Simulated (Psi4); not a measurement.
**OCS (SMILES O=C=S) at SVWN5/def2-TZVP**

Aim: the vertical singlet–triplet gap of OCS at SVWN5/def2-TZVP, from 2 runs. 

The results are computed with Psi4 1.11.

4 further runs of the same task are left out: 1 that didn't finish, 3 set aside as unsound or not needed.

**What was measured.**

NIST CCCBDB quotes, for the gas: dipole moment 0.71 D.

How close the calculation comes is told below.

## Step 1: The structure to begin with

OCS has 3 atoms, charge 0, and is taken as a singlet. As SMILES, `O=C=S`. Geometry: relaxed at PBE0-D4/def2-TZVP.

Bond lengths: O1–C2 1.152 Å, C2–S3 1.558 Å. Angles: O1–C2–S3 180.0°.

## Step 2: Energy and gradient at SVWN5/def2-TZVP

File job.inp:

```
memory 2200 mb

molecule {
  0 1
  O      1.74230859     1.29334746     1.10010406
  C      0.18281211     0.13568234     0.11542447
  S     -1.92510180    -1.42902979    -1.21552854
  units bohr
  symmetry c1
}

set basis def2-TZVP
set puream true
set e_convergence 1e-09
set d_convergence 1e-08
set scf_type pk
set dft_radial_points 99
set dft_spherical_points 590

energy_value, wavefunction = gradient('scf', dft_functional={"name": "SVWN5", "x_functionals": {"LDA_X": {}}, "c_functionals": {"LDA_C_VWN": {}}}, return_wfn=True)
oeprop(wavefunction, 'WIBERG_LOWDIN_INDICES', 'LOWDIN_CHARGES', 'MULLIKEN_CHARGES', title='SCF')
```

Run with:

```
$ psi4 job.inp job.out -n 1
```

job.out:

```text
[...]
  Running in c1 symmetry.
[...]
  Nuclear repulsion =   79.654995880865258
[...]
  Multiplicity = 1
[...]
  Nalpha       = 15
  Nbeta        = 15
[...]
    Number of basis functions: 99
[...]
   @RKS iter   1:  -509.11610677564954    1.22382e-02   8.06054e-03 DIIS/ADIIS
[...]
   @RKS iter  11:  -509.37160374829949   -1.94291e-10   8.65197e-09 DIIS
[...]
    Orbital Energies [Eh]
    ---------------------
    Doubly Occupied:
       1A    -87.744012     2A    -18.691439     3A     -9.932606
       4A     -7.672294     5A     -5.727822     6A     -5.721122
       7A     -5.721122     8A     -1.050902     9A     -0.756397
      10A     -0.494069    11A     -0.440224    12A     -0.440224
      13A     -0.431583    14A     -0.279586    15A     -0.279586
[...]
  @RKS Final Energy:  -509.37160374829949
   => Energetics <=
    Nuclear Repulsion Energy =             79.6549958808652576
    One-Electron Energy =                -861.8909406459141564
    Two-Electron Energy =                 310.2258016432652994
    DFT Exchange-Correlation Energy =     -37.3614606265158997
    Empirical Dispersion Energy =           0.0000000000000000
    VV10 Nonlocal Energy =                  0.0000000000000000
    Total Energy =                       -509.3716037482994921
[...]
 Multipole Moments:
 ------------------------------------------------------------------------------------
     Multipole            Electronic (a.u.)      Nuclear  (a.u.)        Total (a.u.)
 ------------------------------------------------------------------------------------
 L = 1.  Multiply by 2.5417464519 to convert [e a0] to [Debye]
 Dipole X            :          0.0000004            0.0000003            0.0000007
 Dipole Y            :         -0.0000001           -0.0000001           -0.0000002
 Dipole Z            :         -0.2783432           -0.0192484           -0.2975916
 Magnitude           :                                                    0.2975916
[...]
  -Total Gradient:
     Atom            X                  Y                   Z
    ------   -----------------  -----------------  -----------------
       1        0.000001127476    -0.000000335510    -0.016515362628
       2       -0.000001984845     0.000000590642     0.017937121553
       3        0.000000857634    -0.000000255211    -0.001421188176
[...]
  Mulliken Charges: (a.u.)
   Center  Symbol    Alpha    Beta     Spin     Total
       1     O     4.02151  4.02151  0.00000 -0.04302
       2     C     2.89474  2.89474  0.00000  0.21053
       3     S     8.08375  8.08375  0.00000 -0.16751
   Total alpha = 15.00000, Total beta = 15.00000, Total charge = -0.00000
  Lowdin Charges: (a.u.)
   Center  Symbol    Alpha    Beta     Spin     Total
       1     O     3.87004  3.87004  0.00000  0.25992
       2     C     3.34169  3.34169  0.00000 -0.68339
       3     S     7.78827  7.78827  0.00000  0.42347
[...]
```

Wall time 13 s (1 thread of AMD EPYC 7B13 (Zen 3), shared host); peak memory 0.5 GiB.

## Step 3: The triplet: a single-point energy at USVWN5/def2-TZVP

File cos.in:

```
memory 2.2 GB

molecule system {
  0 3
  O      1.74230859     1.29334746     1.10010406
  C      0.18281211     0.13568234     0.11542447
  S     -1.92510180    -1.42902979    -1.21552854
  units au
  symmetry c1
}

set basis def2-TZVP
set reference uks
set puream true
set e_convergence 1e-09
set d_convergence 1e-08
set scf_type pk
set dft_radial_points 99
set dft_spherical_points 590
set maxiter 100

result, w = energy('scf', dft_functional={"name": "SVWN5", "x_functionals": {"LDA_X": {}}, "c_functionals": {"LDA_C_VWN": {}}}, return_wfn=True)
oeprop(w, 'MULLIKEN_CHARGES', 'MAYER_INDICES', 'WIBERG_LOWDIN_INDICES', title='SCF')
```

Run with:

```
$ psi4 -i cos.in -o cos.out -n 1
```

cos.out:

```text
[...]
  Running in c1 symmetry.
[...]
  Nuclear repulsion =   79.654995880865258
[...]
  Multiplicity = 3
[...]
  Nalpha       = 16
  Nbeta        = 14
[...]
    Number of basis functions: 99
[...]
   @UKS iter   1:  -508.87226864091161    2.56076e-01   8.39455e-03 ADIIS/DIIS
[...]
   @UKS iter  13:  -509.17859480562419   -5.32623e-11   9.86259e-09 DIIS
[...]
   @S^2 Observed:                2.002608826E+00
[...]
    Orbital Energies [Eh]
    ---------------------
    Alpha Occupied:
       1A    -87.790103     2A    -18.676956     3A     -9.868793
       4A     -7.713332     5A     -5.771264     6A     -5.766013
       7A     -5.759290     8A     -1.036376     9A     -0.780879
      10A     -0.492894    11A     -0.441482    12A     -0.440496
      13A     -0.429371    14A     -0.320818    15A     -0.297334
      16A     -0.085235
    Alpha Virtual:
      17A     -0.070142    18A     -0.011157    19A      0.047914
      20A      0.120400    21A      0.169856    22A      0.177087
      23A      0.232181    24A      0.233039    25A      0.238153
[...]
  @UKS Final Energy:  -509.17859480562419
   => Energetics <=
    Nuclear Repulsion Energy =             79.6549958808652576
    One-Electron Energy =                -861.5473916598642745
    Two-Electron Energy =                 310.1074178544864708
    DFT Exchange-Correlation Energy =     -37.3936168811116616
    Empirical Dispersion Energy =           0.0000000000000000
    VV10 Nonlocal Energy =                  0.0000000000000000
    Total Energy =                       -509.1785948056241864
[...]
 Multipole Moments:
 ------------------------------------------------------------------------------------
     Multipole            Electronic (a.u.)      Nuclear  (a.u.)        Total (a.u.)
 ------------------------------------------------------------------------------------
 L = 1.  Multiply by 2.5417464519 to convert [e a0] to [Debye]
 Dipole X            :          0.0000117            0.0000003            0.0000119
 Dipole Y            :          0.0000004           -0.0000001            0.0000003
 Dipole Z            :         -0.5737595           -0.0192484           -0.5930080
 Magnitude           :                                                    0.5930080
[...]
  Mulliken Charges: (a.u.)
   Center  Symbol    Alpha    Beta     Spin     Total
       1     O     4.22926  3.79523  0.43403 -0.02449
       2     C     3.25920  2.70042  0.55878  0.04038
       3     S     8.51154  7.50435  1.00719 -0.01589
   Total alpha = 16.00000, Total beta = 14.00000, Total charge = -0.00000
  Mayer Bond Indices:
  Total Bond Index:
  Irrep: 1 Size: 3 x 3
[...]
```

Wall time 12 s (1 thread of AMD EPYC 7B13 (Zen 3), shared host); peak memory 0.51 GiB.

## Step 4: What came out

At SVWN5/def2-TZVP:

| quantity | value |
| --- | --- |
| singlet: total energy | -509.37160 Eh |
| singlet: dipole moment | 0.76 D |
| singlet: HOMO energy | -7.61 eV |
| singlet: LUMO energy | -2.02 eV |
| singlet: HOMO–LUMO gap | 5.59 eV |
| singlet: largest force on an atom | 0.922 eV/Å |
| triplet: total energy | -509.17859 Eh |
| triplet: dipole moment | 1.51 D |
| triplet: HOMO energy (highest over α and β) | -2.32 eV |
| triplet: ⟨S²⟩ | 2.003 |
| vertical energy of the triplet above the singlet | 5.252 eV |

**Reading.** At this shape the triplet lies 5.25 eV (507 kJ/mol) above the singlet. The largest force (singlet) is 0.92 eV/Å: the shape isn't a stationary point for this species at this level. Mulliken charges (singlet) run from -0.17 on S3 to +0.21 on C2. At SVWN5/def2-TZVP: Experiment gives 0.71 D for the dipole moment (NIST CCCBDB), so the computed value is 0.05 D (7 %) too high.
